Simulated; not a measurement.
**AlS (doublet): wB97X-V, wB97M-V over a scan of the distance Al1–S2, 6-31G**

How well do these functionals follow the top wave-function level for AlS (doublet) over a scan of the distance Al1–S2?

Method: 6-31G, all electrons in the functionals; program: unnamed code, Gaussian basis.

To be run: wB97X-V, wB97M-V, at 1.601 Å; 1.832 Å; 2.032 Å; 2.262 Å; 2.471 Å; 2.839 Å; 3.234 Å; 3.740 Å; 4.447 Å; 5.351 Å; 6.736 Å.

28 further runs of the same task are left out: 2 for a known fault of the program, 25 that didn't finish, 1 set aside as unsound or not needed.

## (1) The system

The geometry derives from a PBE0/def2-TZVP stationary point (not a proven minimum). One bond is set to the value named and the two fragments are kept rigid.

2 atoms, charge 0, spin multiplicity 2.

Atoms are counted from 1 here; the program's logs count them from 0.

Bond lengths: Al1–S2 2.032 Å.

No dispersion term is added; wB97X-V, wB97M-V hold VV10 nonlocal correlation.

The geometry shown and the zero of energy belong to the point 2.032 Å. The yardstick, FCI, and other wave-function levels (R restricted, U unrestricted, valence and pair active spaces) come from earlier runs.

## (2) wB97X-V, 1.601 Å

in.yaml

```yaml
crystal:
  periodic: [false, false, false]
  atoms:
    - {symbol: Al, position_ang: [0.000000, 0.000000, 0.000000]}
    - {symbol: S, position_ang: [0.000000, 0.000000, 1.601000]}
basis:
  gaussian: {orbitals: 6-31G}
magnetization: {spin_polarized: true, initial_magnetization: 1}
hamiltonian: {xc: {name: wB97X-V}}
```

Launch:

```
$ dft run in.yaml --threads 1 --pin off --events-out ev --progress --plain --max-ram 2393MiB
```

What it wrote:

```text
Functional definition: wB97X-V
  name "wB97X-V"
  cite "Mardirossian & Head-Gordon, Phys. Chem. Chem. Phys. 16, 9904 (2014) doi:10.1039/C3CP54374A"
  cite "Becke, J. Chem. Phys. 107, 8554 (1997) doi:10.1063/1.475007"
  cite "Vydrov & Van Voorhis, J. Chem. Phys. 133, 244103 (2010) doi:10.1063/1.3521275"
  parameter omega = 0.3/bohr
  parameter cx = 0.167
  parameter cx1 = 0.603
  parameter cx2 = 1.194
  parameter css0 = 0.556
  parameter css1 = -0.257
  parameter cos0 = 1.219
  parameter cos1 = -1.850
  parameter b = 6.0
  parameter c = 0.01
  exchange = spin_sum(e_x_unif_sr(omega)*poly(b97_u_x, 1 - cx, cx1, cx2)) + cx*exact_x_sr(omega) + exact_x_lr(omega)
  correlation = spin_sum(e_c_pw_same_spin*poly(b97_u_same, css0, css1))
      + integral(e_c_pw_opposite_spin*poly(b97_u_opposite, cos0, cos1)) + vv10(b, c)
283 factors; integrals over basis functions are off by at most 8.6e-5 eV
116 factors; integrals over basis functions are off by at most 2.5e-6 eV
mean field evaluation 1: about -17419.8509 eV, gradient 1.6e1 eV
mean field evaluation 2: about -17420.0966 eV, gradient 1.7e1 eV
mean field evaluation 4: about -17422.0269 eV, gradient 4.4e-1 eV
mean field evaluation 8: about -17422.0408 eV, gradient 1.5e-2 eV
mean field evaluation 16: about -17422.0408 eV, gradient 3.9e-5 eV
mean field -17422.04078979 eV, -640.2481899414 hartree, gradient 3.9e-5 eV, S^2 0.753832; 0 other end points of the search recorded, 0 dependent functions left out
reference -17422.04078954 eV, -640.2481899322 hartree; 15, 14 occupied and 11, 12 virtual orbitals, 283 factors
Total energy: -17422.04078954 eV, -640.2481899322 hartree
```

Run time: 1.5 s. Hardware: 1 thread of INTEL XEON PLATINUM 8581C at 2.10GHz, shared host.

From the report: ⟨S²⟩ of the determinant 0.754 (pure doublet: 0.75).

## (3) wB97X-V, 1.832 Å

Edit in.yaml of step 2 so:

```diff
@@ -4,3 +4,3 @@
     - {symbol: Al, position_ang: [0.000000, 0.000000, 0.000000]}
-    - {symbol: S, position_ang: [0.000000, 0.000000, 1.601000]}
+    - {symbol: S, position_ang: [0.000000, 0.000000, 1.832000]}
 basis:
```

The command is unchanged.

What it wrote, cut to the lines that bear on the results:

```text
Functional definition: wB97X-V
  name "wB97X-V"
  cite "Mardirossian & Head-Gordon, Phys. Chem. Chem. Phys. 16, 9904 (2014) doi:10.1039/C3CP54374A"
  cite "Becke, J. Chem. Phys. 107, 8554 (1997) doi:10.1063/1.475007"
  cite "Vydrov & Van Voorhis, J. Chem. Phys. 133, 244103 (2010) doi:10.1063/1.3521275"
[...]
      + integral(e_c_pw_opposite_spin*poly(b97_u_opposite, cos0, cos1)) + vv10(b, c)
281 factors; integrals over basis functions are off by at most 1.0e-4 eV
116 factors; integrals over basis functions are off by at most 4.6e-6 eV
[...]
mean field -17426.08493391 eV, -640.3968094966 hartree, gradient 1.7e-5 eV, S^2 0.755134; 0 other end points of the search recorded, 0 dependent functions left out
reference -17426.08493326 eV, -640.3968094725 hartree; 15, 14 occupied and 11, 12 virtual orbitals, 281 factors
Total energy: -17426.08493326 eV, -640.3968094725 hartree
```

Run time: 1.8 s. Hardware: 1 thread of INTEL XEON PLATINUM 8581C at 2.10GHz, shared host.

From the report: ⟨S²⟩ of the determinant 0.755 (pure doublet: 0.75).

## (4) wB97X-V, 2.032 Å

Edit in.yaml of step 3 so:

```diff
@@ -4,3 +4,3 @@
     - {symbol: Al, position_ang: [0.000000, 0.000000, 0.000000]}
-    - {symbol: S, position_ang: [0.000000, 0.000000, 1.832000]}
+    - {symbol: S, position_ang: [0.000000, 0.000000, 2.031600]}
 basis:
```

The command is unchanged.

What it wrote, cut to the lines that bear on the results:

```text
Functional definition: wB97X-V
  name "wB97X-V"
  cite "Mardirossian & Head-Gordon, Phys. Chem. Chem. Phys. 16, 9904 (2014) doi:10.1039/C3CP54374A"
  cite "Becke, J. Chem. Phys. 107, 8554 (1997) doi:10.1063/1.475007"
  cite "Vydrov & Van Voorhis, J. Chem. Phys. 133, 244103 (2010) doi:10.1063/1.3521275"
[...]
      + integral(e_c_pw_opposite_spin*poly(b97_u_opposite, cos0, cos1)) + vv10(b, c)
279 factors; integrals over basis functions are off by at most 1.1e-4 eV
116 factors; integrals over basis functions are off by at most 3.6e-6 eV
[...]
mean field -17427.05024840 eV, -640.4322841497 hartree, gradient 4.8e-5 eV, S^2 0.757844; 1 other end points of the search recorded, 0 dependent functions left out
reference -17427.05024748 eV, -640.4322841159 hartree; 15, 14 occupied and 11, 12 virtual orbitals, 279 factors
Total energy: -17427.05024748 eV, -640.4322841159 hartree
```

It took 1.7 s on 1 thread of INTEL XEON PLATINUM 8581C at 2.10GHz, shared host.

From the report: ⟨S²⟩ of the determinant 0.758 (pure doublet: 0.75).

## (5) wB97X-V, 2.262 Å

Edit in.yaml of step 4 so:

```diff
@@ -4,3 +4,3 @@
     - {symbol: Al, position_ang: [0.000000, 0.000000, 0.000000]}
-    - {symbol: S, position_ang: [0.000000, 0.000000, 2.031600]}
+    - {symbol: S, position_ang: [0.000000, 0.000000, 2.262000]}
 basis:
```

Same command.

What it wrote, cut to the lines that bear on the results:

```text
Functional definition: wB97X-V
  name "wB97X-V"
  cite "Mardirossian & Head-Gordon, Phys. Chem. Chem. Phys. 16, 9904 (2014) doi:10.1039/C3CP54374A"
  cite "Becke, J. Chem. Phys. 107, 8554 (1997) doi:10.1063/1.475007"
  cite "Vydrov & Van Voorhis, J. Chem. Phys. 133, 244103 (2010) doi:10.1063/1.3521275"
[...]
      + integral(e_c_pw_opposite_spin*poly(b97_u_opposite, cos0, cos1)) + vv10(b, c)
278 factors; integrals over basis functions are off by at most 1.1e-4 eV
116 factors; integrals over basis functions are off by at most 5.0e-6 eV
[...]
mean field -17426.99206170 eV, -640.4301458279 hartree, gradient 5.9e-6 eV, S^2 0.765440; 1 other end points of the search recorded, 0 dependent functions left out
reference -17426.99206062 eV, -640.4301457882 hartree; 15, 14 occupied and 11, 12 virtual orbitals, 278 factors
Total energy: -17426.99206062 eV, -640.4301457882 hartree
```

It took 2.1 s on 1 thread of INTEL XEON PLATINUM 8581C at 2.10GHz, shared host.

From the report: ⟨S²⟩ of the determinant 0.765 (pure doublet: 0.75).

From 2.032 Å: +5.6 kJ/mol.

## (6) wB97X-V, 2.471 Å

Edit in.yaml of step 5 so:

```diff
@@ -4,3 +4,3 @@
     - {symbol: Al, position_ang: [0.000000, 0.000000, 0.000000]}
-    - {symbol: S, position_ang: [0.000000, 0.000000, 2.262000]}
+    - {symbol: S, position_ang: [0.000000, 0.000000, 2.471000]}
 basis:
```

Launched as before.

What it wrote, cut to the lines that bear on the results:

```text
Functional definition: wB97X-V
  name "wB97X-V"
  cite "Mardirossian & Head-Gordon, Phys. Chem. Chem. Phys. 16, 9904 (2014) doi:10.1039/C3CP54374A"
  cite "Becke, J. Chem. Phys. 107, 8554 (1997) doi:10.1063/1.475007"
  cite "Vydrov & Van Voorhis, J. Chem. Phys. 133, 244103 (2010) doi:10.1063/1.3521275"
[...]
      + integral(e_c_pw_opposite_spin*poly(b97_u_opposite, cos0, cos1)) + vv10(b, c)
278 factors; integrals over basis functions are off by at most 1.1e-4 eV
116 factors; integrals over basis functions are off by at most 2.9e-6 eV
[...]
mean field -17426.91761376 eV, -640.4274099165 hartree, gradient 1.5e-5 eV, S^2 0.752306; 4 other end points of the search recorded, 0 dependent functions left out
reference -17426.91761254 eV, -640.4274098719 hartree; 15, 14 occupied and 11, 12 virtual orbitals, 278 factors
Total energy: -17426.91761254 eV, -640.4274098719 hartree
```

Wall time 4.5 s (1 thread of INTEL XEON PLATINUM 8581C at 2.10GHz, shared host).

From the report: ⟨S²⟩ of the determinant 0.752 (pure doublet: 0.75).

From 2.032 Å: +12.8 kJ/mol.

## (7) wB97X-V, 2.839 Å

Edit in.yaml of step 6 so:

```diff
@@ -4,3 +4,3 @@
     - {symbol: Al, position_ang: [0.000000, 0.000000, 0.000000]}
-    - {symbol: S, position_ang: [0.000000, 0.000000, 2.471000]}
+    - {symbol: S, position_ang: [0.000000, 0.000000, 2.839000]}
 basis:
```

The command is unchanged.

What it wrote, cut to the lines that bear on the results:

```text
Functional definition: wB97X-V
  name "wB97X-V"
  cite "Mardirossian & Head-Gordon, Phys. Chem. Chem. Phys. 16, 9904 (2014) doi:10.1039/C3CP54374A"
  cite "Becke, J. Chem. Phys. 107, 8554 (1997) doi:10.1063/1.475007"
  cite "Vydrov & Van Voorhis, J. Chem. Phys. 133, 244103 (2010) doi:10.1063/1.3521275"
[...]
      + integral(e_c_pw_opposite_spin*poly(b97_u_opposite, cos0, cos1)) + vv10(b, c)
278 factors; integrals over basis functions are off by at most 1.2e-4 eV
116 factors; integrals over basis functions are off by at most 3.2e-6 eV
[...]
mean field -17426.40860472 eV, -640.4087041795 hartree, gradient 1.8e-5 eV, S^2 0.755108; 4 other end points of the search recorded, 0 dependent functions left out
reference -17426.40860351 eV, -640.4087041350 hartree; 15, 14 occupied and 11, 12 virtual orbitals, 278 factors
Total energy: -17426.40860351 eV, -640.4087041350 hartree
```

Run time: 4.4 s. Hardware: 1 thread of INTEL XEON PLATINUM 8581C at 2.10GHz, shared host.

From the report: ⟨S²⟩ of the determinant 0.755 (pure doublet: 0.75).

From 2.032 Å: +61.9 kJ/mol.

## (8) wB97X-V, 3.234 Å

Edit in.yaml of step 7 so:

```diff
@@ -4,3 +4,3 @@
     - {symbol: Al, position_ang: [0.000000, 0.000000, 0.000000]}
-    - {symbol: S, position_ang: [0.000000, 0.000000, 2.839000]}
+    - {symbol: S, position_ang: [0.000000, 0.000000, 3.234000]}
 basis:
```

Same command.

What it wrote, cut to the lines that bear on the results:

```text
Functional definition: wB97X-V
  name "wB97X-V"
  cite "Mardirossian & Head-Gordon, Phys. Chem. Chem. Phys. 16, 9904 (2014) doi:10.1039/C3CP54374A"
  cite "Becke, J. Chem. Phys. 107, 8554 (1997) doi:10.1063/1.475007"
  cite "Vydrov & Van Voorhis, J. Chem. Phys. 133, 244103 (2010) doi:10.1063/1.3521275"
[...]
      + integral(e_c_pw_opposite_spin*poly(b97_u_opposite, cos0, cos1)) + vv10(b, c)
278 factors; integrals over basis functions are off by at most 1.3e-4 eV
116 factors; integrals over basis functions are off by at most 4.1e-6 eV
[...]
mean field -17425.67340366 eV, -640.3816860387 hartree, gradient 1.3e-5 eV, S^2 0.768755; 6 other end points of the search recorded, 0 dependent functions left out
reference -17425.67340240 eV, -640.3816859926 hartree; 15, 14 occupied and 11, 12 virtual orbitals, 278 factors
Total energy: -17425.67340240 eV, -640.3816859926 hartree
```

It took 4 s on 1 thread of INTEL XEON PLATINUM 8581C at 2.10GHz, shared host.

From the report: ⟨S²⟩ of the determinant 0.769 (pure doublet: 0.75).

From 2.032 Å: +132.8 kJ/mol.

## (9) wB97X-V, 3.740 Å

Edit in.yaml of step 8 so:

```diff
@@ -4,3 +4,3 @@
     - {symbol: Al, position_ang: [0.000000, 0.000000, 0.000000]}
-    - {symbol: S, position_ang: [0.000000, 0.000000, 3.234000]}
+    - {symbol: S, position_ang: [0.000000, 0.000000, 3.740000]}
 basis:
```

Launched as before.

What it wrote, cut to the lines that bear on the results:

```text
Functional definition: wB97X-V
  name "wB97X-V"
  cite "Mardirossian & Head-Gordon, Phys. Chem. Chem. Phys. 16, 9904 (2014) doi:10.1039/C3CP54374A"
  cite "Becke, J. Chem. Phys. 107, 8554 (1997) doi:10.1063/1.475007"
  cite "Vydrov & Van Voorhis, J. Chem. Phys. 133, 244103 (2010) doi:10.1063/1.3521275"
[...]
      + integral(e_c_pw_opposite_spin*poly(b97_u_opposite, cos0, cos1)) + vv10(b, c)
278 factors; integrals over basis functions are off by at most 1.4e-4 eV
116 factors; integrals over basis functions are off by at most 4.2e-6 eV
[...]
mean field -17424.85405224 eV, -640.3515754296 hartree, gradient 1.6e-5 eV, S^2 0.980566; 8 other end points of the search recorded, 0 dependent functions left out
reference -17424.85405140 eV, -640.3515753985 hartree; 15, 14 occupied and 11, 12 virtual orbitals, 278 factors
Total energy: -17424.85405140 eV, -640.3515753985 hartree
```

Wall time 5.5 s (1 thread of INTEL XEON PLATINUM 8581C at 2.10GHz, shared host).

From the report: ⟨S²⟩ of the determinant 0.981 (pure doublet: 0.75).

From 2.032 Å: +211.9 kJ/mol.

## (10) wB97X-V, 4.447 Å

Edit in.yaml of step 9 so:

```diff
@@ -4,3 +4,3 @@
     - {symbol: Al, position_ang: [0.000000, 0.000000, 0.000000]}
-    - {symbol: S, position_ang: [0.000000, 0.000000, 3.740000]}
+    - {symbol: S, position_ang: [0.000000, 0.000000, 4.447000]}
 basis:
```

The command is unchanged.

What it wrote, cut to the lines that bear on the results:

```text
Functional definition: wB97X-V
  name "wB97X-V"
  cite "Mardirossian & Head-Gordon, Phys. Chem. Chem. Phys. 16, 9904 (2014) doi:10.1039/C3CP54374A"
  cite "Becke, J. Chem. Phys. 107, 8554 (1997) doi:10.1063/1.475007"
  cite "Vydrov & Van Voorhis, J. Chem. Phys. 133, 244103 (2010) doi:10.1063/1.3521275"
[...]
      + integral(e_c_pw_opposite_spin*poly(b97_u_opposite, cos0, cos1)) + vv10(b, c)
278 factors; integrals over basis functions are off by at most 2.3e-4 eV
116 factors; integrals over basis functions are off by at most 3.9e-6 eV
[...]
mean field -17424.21926286 eV, -640.3282473502 hartree, gradient 4.5e-6 eV, S^2 1.425892; 10 other end points of the search recorded, 0 dependent functions left out
reference -17424.21926258 eV, -640.3282473399 hartree; 15, 14 occupied and 11, 12 virtual orbitals, 278 factors
Total energy: -17424.21926258 eV, -640.3282473399 hartree
```

Wall time 8 s (1 thread of INTEL XEON PLATINUM 8581C at 2.10GHz, shared host).

From the report: ⟨S²⟩ of the determinant 1.426 (pure doublet: 0.75). The determinant is far from a pure spin state, so its energy mixes those of several spin states (harmless only where they are near-degenerate, as at dissociation).

From 2.032 Å: +273.1 kJ/mol.

## (11) wB97X-V, 5.351 Å

Edit in.yaml of step 10 so:

```diff
@@ -4,3 +4,3 @@
     - {symbol: Al, position_ang: [0.000000, 0.000000, 0.000000]}
-    - {symbol: S, position_ang: [0.000000, 0.000000, 4.447000]}
+    - {symbol: S, position_ang: [0.000000, 0.000000, 5.351000]}
 basis:
```

Launched as before.

What it wrote, cut to the lines that bear on the results:

```text
Functional definition: wB97X-V
  name "wB97X-V"
  cite "Mardirossian & Head-Gordon, Phys. Chem. Chem. Phys. 16, 9904 (2014) doi:10.1039/C3CP54374A"
  cite "Becke, J. Chem. Phys. 107, 8554 (1997) doi:10.1063/1.475007"
  cite "Vydrov & Van Voorhis, J. Chem. Phys. 133, 244103 (2010) doi:10.1063/1.3521275"
[...]
      + integral(e_c_pw_opposite_spin*poly(b97_u_opposite, cos0, cos1)) + vv10(b, c)
278 factors; integrals over basis functions are off by at most 4.1e-4 eV
116 factors; integrals over basis functions are off by at most 3.3e-6 eV
[...]
mean field -17423.93795998 eV, -640.3179096598 hartree, gradient 6.8e-6 eV, S^2 1.689143; 9 other end points of the search recorded, 0 dependent functions left out
reference -17423.93795989 eV, -640.3179096567 hartree; 15, 14 occupied and 11, 12 virtual orbitals, 278 factors
Total energy: -17423.93795989 eV, -640.3179096567 hartree
```

Wall time 11 s (1 thread of INTEL XEON PLATINUM 8581C at 2.10GHz, shared host).

From the report: ⟨S²⟩ of the determinant 1.689 (pure doublet: 0.75). The determinant is far from a pure spin state, so its energy mixes those of several spin states (harmless only where they are near-degenerate, as at dissociation).

From 2.032 Å: +300.3 kJ/mol.

## (12) wB97X-V, 6.736 Å

Edit in.yaml of step 11 so:

```diff
@@ -4,3 +4,3 @@
     - {symbol: Al, position_ang: [0.000000, 0.000000, 0.000000]}
-    - {symbol: S, position_ang: [0.000000, 0.000000, 5.351000]}
+    - {symbol: S, position_ang: [0.000000, 0.000000, 6.736000]}
 basis:
```

Same command.

What it wrote, cut to the lines that bear on the results:

```text
Functional definition: wB97X-V
  name "wB97X-V"
  cite "Mardirossian & Head-Gordon, Phys. Chem. Chem. Phys. 16, 9904 (2014) doi:10.1039/C3CP54374A"
  cite "Becke, J. Chem. Phys. 107, 8554 (1997) doi:10.1063/1.475007"
  cite "Vydrov & Van Voorhis, J. Chem. Phys. 133, 244103 (2010) doi:10.1063/1.3521275"
[...]
      + integral(e_c_pw_opposite_spin*poly(b97_u_opposite, cos0, cos1)) + vv10(b, c)
278 factors; integrals over basis functions are off by at most 2.1e-4 eV
116 factors; integrals over basis functions are off by at most 3.6e-6 eV
[...]
mean field -17423.87957919 eV, -640.3157642054 hartree, gradient 1.6e-6 eV, S^2 1.749610; 7 other end points of the search recorded, 0 dependent functions left out
reference -17423.87957912 eV, -640.3157642029 hartree; 15, 14 occupied and 11, 12 virtual orbitals, 278 factors
Total energy: -17423.87957912 eV, -640.3157642029 hartree
```

Wall time 11 s (1 thread of INTEL XEON PLATINUM 8581C at 2.10GHz, shared host).

From the report: ⟨S²⟩ of the determinant 1.750 (pure doublet: 0.75). The determinant is far from a pure spin state, so its energy mixes those of several spin states (harmless only where they are near-degenerate, as at dissociation).

From 2.032 Å: +305.9 kJ/mol.

## (13) wB97M-V, 1.601 Å

in.yaml

```yaml
crystal:
  periodic: [false, false, false]
  atoms:
    - {symbol: Al, position_ang: [0.000000, 0.000000, 0.000000]}
    - {symbol: S, position_ang: [0.000000, 0.000000, 1.601000]}
basis:
  gaussian: {orbitals: 6-31G}
magnetization: {spin_polarized: true, initial_magnetization: 1}
hamiltonian: {xc: {name: wB97M-V}}
output: {orbitals: {seedname: orbitals}}
```

The command is unchanged.

What it wrote, cut to the lines that bear on the results:

```text
Functional definition: wB97M-V
  name "wB97M-V"
  cite "Mardirossian & Head-Gordon, J. Chem. Phys. 144, 214110 (2016) doi:10.1063/1.4952647"
  cite "Becke, J. Chem. Phys. 107, 8554 (1997) doi:10.1063/1.475007"
  cite "Vydrov & Van Voorhis, J. Chem. Phys. 133, 244103 (2010) doi:10.1063/1.3521275"
  # Of w^i u^j: cxij and so on, Table III.
[...]
  gx(w, u) = 1 - cx + cx01*u + cx10*w
  gss(w, u) = css00 + css04*u^4 + css10*w + css20*w^2 + css43*w^4*u^3
  gos(w, u) = cos00 + cos10*w + (cos20 + cos21*u)*w^2 + (cos60 + cos61*u)*w^6
[...]
      + integral(e_c_pw_mod_opposite_spin*gos(b97_w_opposite, b97_u_opposite)) + vv10(b, c)
283 factors; integrals over basis functions are off by at most 8.6e-5 eV
116 factors; integrals over basis functions are off by at most 2.5e-6 eV
[...]
mean field -17424.21264326 eV, -640.3280040842 hartree, gradient 4.2e-6 eV, S^2 0.753422; 0 other end points of the search recorded, 0 dependent functions left out
reference -17424.21267426 eV, -640.3280052234 hartree; 15, 14 occupied and 11, 12 virtual orbitals, 283 factors
Total energy: -17424.21267426 eV, -640.3280052234 hartree
```

It took 2.1 s on 1 thread of INTEL XEON PLATINUM 8581C at 2.10GHz, shared host.

From the report: ⟨S²⟩ of the determinant 0.753 (pure doublet: 0.75).

## (14) wB97M-V, 1.832 Å

in.yaml

```yaml
crystal:
  periodic: [false, false, false]
  atoms:
    - {symbol: Al, position_ang: [0.000000, 0.000000, 0.000000]}
    - {symbol: S, position_ang: [0.000000, 0.000000, 1.832000]}
basis:
  gaussian: {orbitals: 6-31G}
magnetization: {spin_polarized: true, initial_magnetization: 1}
hamiltonian: {xc: {name: wB97M-V}}
output: {forces: true, orbitals: {seedname: orbitals}}
```

Same command.

What it wrote, cut to the lines that bear on the results:

```text
Functional definition: wB97M-V
  name "wB97M-V"
  cite "Mardirossian & Head-Gordon, J. Chem. Phys. 144, 214110 (2016) doi:10.1063/1.4952647"
  cite "Becke, J. Chem. Phys. 107, 8554 (1997) doi:10.1063/1.475007"
  cite "Vydrov & Van Voorhis, J. Chem. Phys. 133, 244103 (2010) doi:10.1063/1.3521275"
  # Of w^i u^j: cxij and so on, Table III.
[...]
  gx(w, u) = 1 - cx + cx01*u + cx10*w
  gss(w, u) = css00 + css04*u^4 + css10*w + css20*w^2 + css43*w^4*u^3
  gos(w, u) = cos00 + cos10*w + (cos20 + cos21*u)*w^2 + (cos60 + cos61*u)*w^6
[...]
      + integral(e_c_pw_mod_opposite_spin*gos(b97_w_opposite, b97_u_opposite)) + vv10(b, c)
281 factors; integrals over basis functions are off by at most 1.0e-4 eV
116 factors; integrals over basis functions are off by at most 4.6e-6 eV
[...]
mean field -17428.25783256 eV, -640.4766620492 hartree, gradient 6.4e-5 eV, S^2 0.754251; 0 other end points of the search recorded, 0 dependent functions left out
[...]
reference -17428.25786430 eV, -640.4766632155 hartree; 15, 14 occupied and 11, 12 virtual orbitals, 281 factors
Total energy: -17428.25786430 eV, -640.4766632155 hartree
Atom 0 at     0.000000     0.000000     0.000000 Å, force     0.000000    -0.000000    -9.095636 eV/Å
Atom 1 at     0.000000     0.000000     1.832000 Å, force     0.000000     0.000000     9.095636 eV/Å
Dipole moment:     0.000000    -0.000000    -0.802680 e Å
```

Run time: 2.3 s. Hardware: 1 thread of INTEL XEON PLATINUM 8581C at 2.10GHz, shared host.

From the report: ⟨S²⟩ of the determinant 0.754 (pure doublet: 0.75).

(Continued in part 2 of 2.)

Hardware for the timed runs behind this: one thread of Intel Xeon Platinum 8581C. The machines were shared with other jobs. The program was a development build.
